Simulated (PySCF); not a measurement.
# CCl3 (SMILES Cl[C](Cl)Cl) at UPBE/STO-6G

Aim: the vertical doublet–quartet gap of CCl3 at UPBE/STO-6G, from 2 runs. Input form: a Python script.

Program for the calculation: PySCF 2.14.0.

7 further runs of the same task are left out: 1 that didn't finish, 6 set aside as unsound or not needed.

## (1) Starting point

CCl3 has 4 atoms, charge 0, and is taken as a doublet. SMILES: `Cl[C](Cl)Cl`. The shape is that of a GFN2-xTB optimisation.

Bond lengths: Cl1–C2 1.710 Å, C2–Cl3 1.710 Å, C2–Cl4 1.710 Å. Angles: Cl1–C2–Cl3 116.2°, Cl1–C2–Cl4 116.3°, Cl3–C2–Cl4 116.1°.

## (2) A single-point energy at UPBE/STO-6G

run.py

```python
from pyscf import gto, dft

mol = gto.M(
    atom='''
Cl   0.904330  -0.610000   1.276270
C    0.127080  -0.136620  -0.171570
Cl  -1.468980  -0.709130  -0.392060
Cl   0.437570   1.455750  -0.712630
''',
    max_memory=1860,
    verbose=4,
    spin=1,
    basis='sto-6g',
)

calc0 = dft.UKS(mol)
calc0.xc = 'pbe'
calc0.grids.level = 5
calc0.conv_tol = 1e-10
calc0.kernel()
if not calc0.converged:
    calc0 = calc0.newton().run(calc0.mo_coeff, calc0.mo_occ)

energy = calc0.e_tot
print('E = %.10f Eh' % energy)
```

On the command line:

```
$ OMP_NUM_THREADS=1 python run.py
```

The log of the run:

```text
PySCF version 2.14.0

[INPUT] num. atoms = 4
[INPUT] num. electrons = 57
[INPUT] charge = 0
[INPUT] spin (= nelec alpha-beta = 2S) = 1
[INPUT] symmetry False subgroup None
[INPUT] Mole.unit = angstrom
[INPUT] Symbol           X                Y                Z      unit          X                Y                Z       unit  Magmom
[INPUT]  1 Cl     0.904330000000  -0.610000000000   1.276270000000 AA    1.708936026228  -1.152732935985   2.411800760999 Bohr   0.0
[INPUT]  2 C      0.127080000000  -0.136620000000  -0.171570000000 AA    0.240146395910  -0.258174383138  -0.324220311192 Bohr   0.0
[INPUT]  3 Cl    -1.468980000000  -0.709130000000  -0.392060000000 AA   -2.775969882464  -1.340061486713  -0.740886024397 Bohr   0.0
[INPUT]  4 Cl     0.437570000000   1.455750000000  -0.712630000000 AA    0.826887460326   2.750968805836  -1.346675528149 Bohr   0.0

nuclear repulsion = 252.705601132611
number of shells = 18
number of NR pGTOs = 192
number of NR cGTOs = 32
basis = sto-6g
ecp = {}

******** <class 'pyscf.dft.uks.UKS'> ********
method = UKS
initial guess = minao
damping factor = 0
level_shift factor = 0
DIIS = <class 'pyscf.scf.diis.CDIIS'>
diis_start_cycle = 1
diis_space = 8
diis_damp = 0
SCF conv_tol = 1e-10
SCF conv_tol_grad = None
SCF max_cycles = 50
direct_scf = True
direct_scf_tol = 1e-13
number electrons alpha = 29  beta = 28
XC library pyscf.dft.libxc version 7.0.0
    S. Lehtola, C. Steigemann, M. J.T. Oliveira, and M. A.L. Marques.,  SoftwareX 7, 1–5 (2018)
XC functionals = pbe
    J. P. Perdew, K. Burke, and M. Ernzerhof.,  Phys. Rev. Lett. 77, 3865 (1996)
    J. P. Perdew, K. Burke, and M. Ernzerhof.,  Phys. Rev. Lett. 78, 1396 (1997)
    J. P. Perdew, K. Burke, and M. Ernzerhof.,  Phys. Rev. Lett. 77, 3865 (1996)
    J. P. Perdew, K. Burke, and M. Ernzerhof.,  Phys. Rev. Lett. 78, 1396 (1997)
radial grids:
    Treutler-Ahlrichs [JCP 102, 346 (1995); DOI:10.1063/1.469408] (M4) radial grids

becke partition: Becke, JCP 88, 2547 (1988); DOI:10.1063/1.454033
pruning grids: <function nwchem_prune>
grids dens level: 5
symmetrized grids: False
atomic radii adjust function: <function treutler_atomic_radii_adjust>
small_rho_cutoff = 0
Set gradient conv threshold to 1e-05
tot grids = 172128
init E= -1413.03994633058
[... the frontier-level lines of each cycle are left out ...]


cycle= 1 E= -1413.06222071067  delta_E= -0.0223  |g|= 0.306  |ddm|= 2.25
cycle= 2 E= -1412.85207631637  delta_E= 0.21  |g|= 0.652  |ddm|= 1.42
cycle= 3 E= -1413.13124588596  delta_E= -0.279  |g|= 0.0113  |ddm|= 0.931
cycle= 4 E= -1413.13144773308  delta_E= -0.000202  |g|= 0.00235  |ddm|= 0.0689
cycle= 5 E= -1413.13145922445  delta_E= -1.15e-05  |g|= 0.000412  |ddm|= 0.0153
cycle= 6 E= -1413.131459549  delta_E= -3.25e-07  |g|= 1.74e-05  |ddm|= 0.00173
cycle= 7 E= -1413.13145954943  delta_E= -4.26e-10  |g|= 8.79e-06  |ddm|= 8.88e-05
cycle= 8 E= -1413.13145954953  delta_E= -1.01e-10  |g|= 1.65e-06  |ddm|= 3.04e-05
cycle= 9 E= -1413.13145954953  delta_E= -2.96e-12  |g|= 1.37e-07  |ddm|= 4.71e-06
Extra cycle  E= -1413.13145954953  delta_E= 2.05e-12  |g|= 2.56e-07  |ddm|= 5.71e-07
converged SCF energy = -1413.13145954953  <S^2> = 0.75160977  2S+1 = 2.0016091
E = -1413.1314595495 Eh
```

Run time: 8.7 s. Hardware: 1 thread of Arm Neoverse V1, shared host; peak memory 0.26 GiB.

## (3) The quartet

job.py

```python
from pyscf import gto, dft

mol = gto.M(
    atom='Cl 0.904330 -0.610000 1.276270; C 0.127080 -0.136620 -0.171570; Cl -1.468980 -0.709130 -0.392060; Cl 0.437570 1.455750 -0.712630',
    spin=3,
    charge=0,
    max_memory=1860,
    verbose=3,
    basis='sto-6g',
)

mf = dft.UKS(mol, xc='pbe')
mf.conv_tol = 1e-10
mf.grids.level = 5
mf.kernel()
if not mf.converged:
    mf = mf.newton().run(mf.mo_coeff, mf.mo_occ)

e_final = mf.e_tot
print(f'total energy: {e_final:.8f} hartree')
```

On the command line:

```
$ OMP_NUM_THREADS=1 python job.py
```

The log of the run:

```text
WARN: HOMO -0.023713918062644 >= LUMO -0.367522692941561

WARN: HOMO 0.0430211388530764 >= LUMO -0.226851103156052

WARN: HOMO 0.0595096351011392 >= LUMO -0.226927272555926

WARN: HOMO 0.0589270094512454 >= LUMO -0.226561865730066

WARN: HOMO 0.0563384446176184 >= LUMO -0.226656771368707

WARN: HOMO 0.0562674426894274 >= LUMO -0.226863611982867

WARN: HOMO 0.0562657131491249 >= LUMO -0.226895164211039

WARN: HOMO 0.0562827169806747 >= LUMO -0.226892228262198

WARN: HOMO 0.0562829662466829 >= LUMO -0.226891764736869

WARN: HOMO 0.056282733756903 >= LUMO -0.226891810533102

WARN: HOMO 0.0562827689812402 >= LUMO -0.226891817039063

WARN: HOMO 0.056282770172967 >= LUMO -0.226891812384587

converged SCF energy = -1412.86571886675  <S^2> = 3.7513878  2S+1 = 4.0006939
total energy: -1412.86571887 hartree
```

Wall time 10 s (1 thread of Arm Neoverse V1, shared host); peak memory 0.26 GiB.

## (4) What came out

At UPBE/STO-6G:

| quantity | value |
| --- | --- |
| doublet: total energy | -1413.13146 Eh |
| doublet: dipole moment | 0.06 D |
| doublet: HOMO energy (highest over α and β) | -3.58 eV |
| doublet: LUMO energy (lowest over α and β) | -1.62 eV |
| doublet: ⟨S²⟩ | 0.752 |
| quartet: total energy | -1412.86572 Eh |
| quartet: dipole moment | 0.35 D |
| quartet: ⟨S²⟩ | 3.751 |
| vertical energy of the quartet above the doublet | 7.231 eV |

**Reading.** At this shape the quartet lies 7.23 eV (167 kcal/mol) above the doublet. In a minimal basis such a difference can be off by several eV, whatever the method.
